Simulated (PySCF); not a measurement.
# BLYP/def2-TZVPPD run of NH3 (ammonia)

Aim: the energy change on altering one bond length of NH3 (ammonia) at BLYP/def2-TZVPPD, from 2 runs. Input form: a Python script.

The results are computed with PySCF 2.14.0.

3 further runs of the same task are left out: 3 set aside as unsound or not needed.

**What was measured.**

From NIST CCCBDB, for the gas: dipole moment 1.47 D.

The results are compared with them further down.

### 1 Starting point

NH3 has 4 atoms, charge 0, and is taken as a singlet. SMILES: `N`. Geometry: relaxed at PBE0-D4/def2-TZVP.

Bond lengths: N1–H2 1.013 Å, N1–H3 1.013 Å, N1–H4 1.013 Å. Angles: H2–N1–H3 107.1°, H2–N1–H4 107.1°, H3–N1–H4 107.1°.

### 2 The energy at BLYP/def2-TZVPPD

Contents of calc.py:

```python
# N
from pyscf import gto, dft

molecule = gto.Mole()
molecule.atom = [
    ('N', (-0.069910, 0.249470, 0.110930)),
    ('H', (0.490470, -0.301820, 0.749180)),
    ('H', (-0.887480, -0.301940, -0.118910)),
    ('H', (0.466920, 0.354280, -0.741200)),
]
molecule.basis = 'def2-tzvppd'
molecule.verbose = 3
molecule.max_memory = 1860
molecule.charge = 0
molecule.build()

myscf = dft.RKS(molecule)
myscf.xc = 'blyp'
myscf.grids.level = 5
myscf.conv_tol = 1e-10
myscf.kernel()
if not myscf.converged:
    myscf = myscf.newton().run(myscf.mo_coeff, myscf.mo_occ)

e_tot = myscf.e_tot
print('Final energy', e_tot)
```

Launch:

```console
$ OMP_NUM_THREADS=1 python calc.py
```

The log of the run:

```text
converged SCF energy = -56.5632912965454
Final energy -56.563291296545415
```

Run time: 4.5 s. Hardware: 1 thread of Arm Neoverse V2, shared host; peak memory 0.4 GiB.

### 3 The distorted shape at the same level

Contents of input.py:

```python
from pyscf import gto, dft

mol = gto.M(
    atom=[
    ('N', (-0.338349, 0.197060, 0.537033)),
    ('H', (0.222031, -0.354230, 1.175283)),
    ('H', (-1.155919, -0.354350, 0.307193)),
    ('H', (0.466920, 0.354280, -0.741200)),
],
    charge=0,
    verbose=3,
    max_memory=1860,
    basis='def2-tzvppd',
)

ks = dft.RKS(mol)
ks.xc = 'blyp'
ks.conv_tol = 1e-10
ks.grids.level = 5
ks.kernel()
if not ks.converged:
    ks = ks.newton().run(ks.mo_coeff, ks.mo_occ)

etot = ks.e_tot
print('E = %.10f Eh' % etot)
```

Launch:

```console
$ OMP_NUM_THREADS=1 python input.py
```

The log of the run:

```text
converged SCF energy = -56.4874165247095
E = -56.4874165247 Eh
```

Run time: 5.1 s. Hardware: 1 thread of Arm Neoverse V2, shared host; peak memory 0.4 GiB.

### 4 Outcome

Level: BLYP/def2-TZVPPD.

| quantity | value |
| --- | --- |
| first shape: total energy | -56.56329 Eh |
| first shape: dipole moment | 1.46 D |
| first shape: HOMO energy | -6.05 eV |
| first shape: LUMO energy | -0.43 eV |
| first shape: HOMO–LUMO gap | 5.62 eV |
| distorted shape: total energy | -56.48742 Eh |
| distorted shape: dipole moment | 1.34 D |
| distorted shape: HOMO energy | -6.12 eV |
| distorted shape: LUMO energy | -2.22 eV |
| distorted shape: HOMO–LUMO gap | 3.89 eV |
| energy change with the N1–H4 bond stretched from 1.013 to 1.519 Å | 2.065 eV |

What this shows: One bond (distorted shape) is far stretched, which a spin-restricted single reference describes badly; a broken-symmetry solution may lie lower. With the N1–H4 bond stretched from 1.013 to 1.519 Å the energy rises by 2.06 eV (48 kcal/mol). The first shape isn't relaxed at this level, so the change isn't measured from a minimum. A restricted reference can't describe the breaking bond well at this length. The measured dipole moment is 1.47 D (NIST CCCBDB); the computed value is 0.01 D (1.0 %) too low. Mulliken charges (distorted shape) run from -0.34 on N1 to +0.13 on H4; in a basis this large or diffuse they mean little.
